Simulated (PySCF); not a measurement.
PySCF input (M06-2X/def2-TZVPD):

```python
from pyscf import gto, scf, dft

mol = gto.M(
    atom='''
    C     0.00459725   -0.00249754    0.33487939
    C     0.02158522   -0.01172655    1.57233990
    C    -0.01550427    0.00842296   -1.12938267
    H    -0.01786863    1.02668686   -1.54815061
    H     0.85593006   -0.49887077   -1.57152384
    H    -0.90213069   -0.49300933   -1.54734531
    ''',
    basis='def2-tzvpd',
    charge=-1,
    spin=0,
    verbose=4,
)

mf = dft.RKS(mol, xc='m062x').density_fit(auxbasis='def2-universal-jkfit')
mf.grids.level = 4
mf.conv_tol = 1e-9
mf.max_cycle = 100
mf.max_memory = 1500
mf.kernel()
if not mf.converged:
    mf = mf.newton()
    mf.kernel(mf.make_rdm1())
mf.analyze()
```

Output:

```
PySCF version 2.14.0

[INPUT] verbose = 4
[INPUT] num. atoms = 6
[INPUT] num. electrons = 22
[INPUT] charge = -1
[INPUT] spin (= nelec alpha-beta = 2S) = 0
[INPUT] symmetry False subgroup None
[INPUT] Mole.unit = angstrom
[INPUT] Symbol           X                Y                Z      unit          X                Y                Z       unit  Magmom
[INPUT]  1 C      0.004597250000  -0.002497540000   0.334879390000 AA    0.008687543426  -0.004719666585   0.632830331861 Bohr   0.0
[INPUT]  2 C      0.021585220000  -0.011726550000   1.572339900000 AA    0.040790154138  -0.022159967886   2.971291785726 Bohr   0.0
[INPUT]  3 C     -0.015504270000   0.008422960000  -1.129382670000 AA   -0.029298824061   0.015917087558  -2.134223936130 Bohr   0.0
[INPUT]  4 H     -0.017868630000   1.026686860000  -1.548150610000 AA   -0.033766816921   1.940156981090  -2.925580652478 Bohr   0.0
[INPUT]  5 H      0.855930060000  -0.498870770000  -1.571523840000 AA    1.617473395183  -0.942729126851  -2.969749655825 Bohr   0.0
[INPUT]  6 H     -0.902130690000  -0.493009330000  -1.547345310000 AA   -1.704779932665  -0.931652610555  -2.924058856030 Bohr   0.0

nuclear repulsion = 52.3406062783119
number of shells = 54
number of NR pGTOs = 189
number of NR cGTOs = 138
basis = def2-tzvpd
ecp = {}

******** <class 'pyscf.df.df_jk.DFRKS'> ********
method = DFRKS
initial guess = minao
damping factor = 0
level_shift factor = 0
DIIS = <class 'pyscf.scf.diis.CDIIS'>
diis_start_cycle = 1
diis_space = 8
diis_damp = 0
SCF conv_tol = 1e-09
SCF conv_tol_grad = None
SCF max_cycles = 100
direct_scf = False
XC library pyscf.dft.libxc version 7.1.2
    S. Lehtola, C. Steigemann, M. J. T. Oliveira, and M. A. L. Marques,  SoftwareX 7, 1–5 (2018)
XC functionals = m062x
    Y. Zhao and D. G. Truhlar,  Theor. Chem. Acc. 120, 215 (2008)
    Y. Zhao and D. G. Truhlar,  Theor. Chem. Acc. 120, 215 (2008)
radial grids:
    Treutler-Ahlrichs [JCP 102, 346 (1995); DOI:10.1063/1.469408] (M4) radial grids

becke partition: Becke, JCP 88, 2547 (1988); DOI:10.1063/1.454033
pruning grids: <function nwchem_prune>
grids dens level: 4
symmetrized grids: False
atomic radii adjust function: <function treutler_atomic_radii_adjust>
small_rho_cutoff = 0
Set gradient conv threshold to 3.16228e-05
Initial guess from minao.
tot grids = 132952
******** <class 'pyscf.df.df.DF'> ********
auxbasis = def2-universal-jkfit
init E= -116.187591477347
  HOMO = -0.294230000343254  LUMO = 0.00432285942846969  gap/eV = 8.12404
cycle= 1 E= -115.930028633384  delta_E= 0.258  |g|= 0.504  |ddm|= 2.57
  HOMO = 0.0809713836148624  LUMO = 0.133947448285664  gap/eV = 1.44155
[...]
cycle= 10 E= -116.02286296957  delta_E= -4.69e-11  |g|= 1e-06  |ddm|= 0.00177
  HOMO = -0.0672867843442658  LUMO = 0.147791956905348  gap/eV = 5.85259
Extra cycle  E= -116.02286296957  delta_E= -1.14e-13  |g|= 9.36e-07  |ddm|= 0.000156
converged SCF energy = -116.02286296957
**** SCF Summaries ****
Total Energy =                        -116.022862969569729
Nuclear Repulsion Energy =              52.340606278311874
One-electron Energy =                 -263.312926256328410
Two-electron Energy =                   94.949457008446814
Two-electron Coulomb Energy =          112.391781117107953
DFT Exchange-Correlation Energy =      -17.442324108661133
HOMO-LUMO gap [eV] =                     5.852590652838927
**** MO energy ****
MO #1   energy= -10.3736551127173  occ= 2
MO #2   energy= -10.2667493125941  occ= 2
MO #3   energy= -10.259039602757   occ= 2
MO #4   energy= -0.658420576291665 occ= 2
MO #5   energy= -0.533089181712231 occ= 2
MO #6   energy= -0.32887930570478  occ= 2
MO #7   energy= -0.307189023884067 occ= 2
MO #8   energy= -0.307188812282639 occ= 2
MO #9   energy= -0.0729710302504099 occ= 2
MO #10  energy= -0.0672870681557209 occ= 2
MO #11  energy= -0.0672867843442658 occ= 2
MO #12  energy= 0.147791956905348  occ= 0
MO #13  energy= 0.197099643467958  occ= 0
MO #14  energy= 0.229354697549488  occ= 0
MO #15  energy= 0.229354938774531  occ= 0
MO #16  energy= 0.252799182417304  occ= 0
MO #17  energy= 0.284462244255129  occ= 0
MO #18  energy= 0.284462457218466  occ= 0
MO #19  energy= 0.308276968792254  occ= 0
MO #20  energy= 0.314261941185757  occ= 0
MO #21  energy= 0.314262228221581  occ= 0
MO #22  energy= 0.34914790741994   occ= 0
MO #23  energy= 0.349148292630121  occ= 0
MO #24  energy= 0.367894209939649  occ= 0
MO #25  energy= 0.395662429141497  occ= 0
MO #26  energy= 0.413971544330338  occ= 0
MO #27  energy= 0.413971640415393  occ= 0
MO #28  energy= 0.421262282497798  occ= 0
MO #29  energy= 0.428943809652825  occ= 0
MO #30  energy= 0.428943991865751  occ= 0
MO #31  energy= 0.449281731229293  occ= 0
MO #32  energy= 0.453307113825084  occ= 0
MO #33  energy= 0.474312847558432  occ= 0
MO #34  energy= 0.474313242124022  occ= 0
MO #35  energy= 0.495051475255213  occ= 0
MO #36  energy= 0.512838494989417  occ= 0
MO #37  energy= 0.512838639532226  occ= 0
MO #38  energy= 0.546755504603139  occ= 0
MO #39  energy= 0.54675624574888   occ= 0
MO #40  energy= 0.564615266207159  occ= 0
MO #41  energy= 0.598614961474752  occ= 0
MO #42  energy= 0.598616147970607  occ= 0
MO #43  energy= 0.62783953194399   occ= 0
MO #44  energy= 0.65092447772912   occ= 0
MO #45  energy= 0.650924572393557  occ= 0
MO #46  energy= 0.675812483631701  occ= 0
MO #47  energy= 0.691751787134241  occ= 0
MO #48  energy= 0.691752451598263  occ= 0
MO #49  energy= 0.792710294982712  occ= 0
MO #50  energy= 0.820369325339148  occ= 0
MO #51  energy= 0.820369569375166  occ= 0
MO #52  energy= 0.828052184792999  occ= 0
MO #53  energy= 0.847364356608537  occ= 0
MO #54  energy= 0.847364639789466  occ= 0
MO #55  energy= 0.884505479888971  occ= 0
MO #56  energy= 0.884506704538792  occ= 0
MO #57  energy= 0.895923850600189  occ= 0
MO #58  energy= 0.987893831640995  occ= 0
MO #59  energy= 1.00100374082305   occ= 0
MO #60  energy= 1.06598022925977   occ= 0
MO #61  energy= 1.06598078920178   occ= 0
MO #62  energy= 1.14588284381307   occ= 0
MO #63  energy= 1.14588404570443   occ= 0
MO #64  energy= 1.16021575391682   occ= 0
MO #65  energy= 1.24102824942989   occ= 0
MO #66  energy= 1.24102874316418   occ= 0
MO #67  energy= 1.3706960455037    occ= 0
MO #68  energy= 1.37069672267609   occ= 0
MO #69  energy= 1.42940489155717   occ= 0
MO #70  energy= 1.45686089145649   occ= 0
MO #71  energy= 1.4568625314417    occ= 0
MO #72  energy= 1.5832047112044    occ= 0
MO #73  energy= 1.70910495762659   occ= 0
MO #74  energy= 1.73555728578669   occ= 0
MO #75  energy= 1.7355585701268    occ= 0
MO #76  energy= 1.82558902644579   occ= 0
MO #77  energy= 1.90244791248952   occ= 0
MO #78  energy= 1.9024488269047    occ= 0
MO #79  energy= 1.90964345435892   occ= 0
MO #80  energy= 1.97257130204235   occ= 0
MO #81  energy= 1.97257566294243   occ= 0
MO #82  energy= 1.9726654290101    occ= 0
MO #83  energy= 2.12093673374696   occ= 0
MO #84  energy= 2.1504124774788    occ= 0
MO #85  energy= 2.15041332256898   occ= 0
MO #86  energy= 2.24248971313348   occ= 0
MO #87  energy= 2.30965209346082   occ= 0
MO #88  energy= 2.30965982777914   occ= 0
MO #89  energy= 2.37864232770389   occ= 0
MO #90  energy= 2.52913770897213   occ= 0
MO #91  energy= 2.56498579647783   occ= 0
MO #92  energy= 2.56498911551468   occ= 0
MO #93  energy= 2.694997568092     occ= 0
MO #94  energy= 2.69500331912905   occ= 0
MO #95  energy= 2.80802073230381   occ= 0
MO #96  energy= 2.81883160018334   occ= 0
MO #97  energy= 2.81884869385236   occ= 0
MO #98  energy= 2.82195461490001   occ= 0
MO #99  energy= 2.82590364024513   occ= 0
MO #100 energy= 2.95296450495756   occ= 0
MO #101 energy= 2.95296695323667   occ= 0
MO #102 energy= 3.0823548415181    occ= 0
MO #103 energy= 3.16526076492505   occ= 0
MO #104 energy= 3.17658019988233   occ= 0
MO #105 energy= 3.20203467530638   occ= 0
MO #106 energy= 3.20203657209187   occ= 0
MO #107 energy= 3.27263809306704   occ= 0
[...]
```
